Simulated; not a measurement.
## Chalcopyrite ZnSiP2

All values below come from PBEsol-D3(BJ) (plane waves, PAW).

Run with plane-wave cutoff 520 eV, 10×10×10 k mesh, Fermi–Dirac smearing 0.01 eV, scalar-relativistic PAW data made under PBE.

Cell (relaxed at this level):

```
ZnP2Si
1.0
   -2.65238     2.65238     5.17665
    2.65238    -2.65238     5.17665
    2.65238     2.65238    -5.17665
Zn Si P
2 2 4
Direct
  0.00000   0.00000   0.00000
  0.75000   0.25000   0.50000
  0.50000   0.50000   0.00000
  0.25000   0.75000   0.50000
  0.87500   0.86129   0.48629
  0.13871   0.62500   0.01371
  0.37500   0.38871   0.51371
  0.61129   0.12500   0.98629
```

For chalcopyrite ZnSiP2, the bulk modulus is 98.8 GPa and the band gap is 1.10 eV (direct). The pressure derivative B′ of the bulk modulus is 4.4.

Measured, for comparison: band gap 2.1 eV (temperature not stated, not corrected to a static lattice, single crystal, optical, our sources range from 2.07 to 2.30; as tabulated in Martinez et al. (2015), arXiv:1506.05371). Computed (rounded) less measured: band gap -1.00 eV (-0.97 eV to -1.20 eV over the range).

Note: the bulk modulus comes from volumes at which shape and atoms were relaxed.

Computed values are for the static lattice.
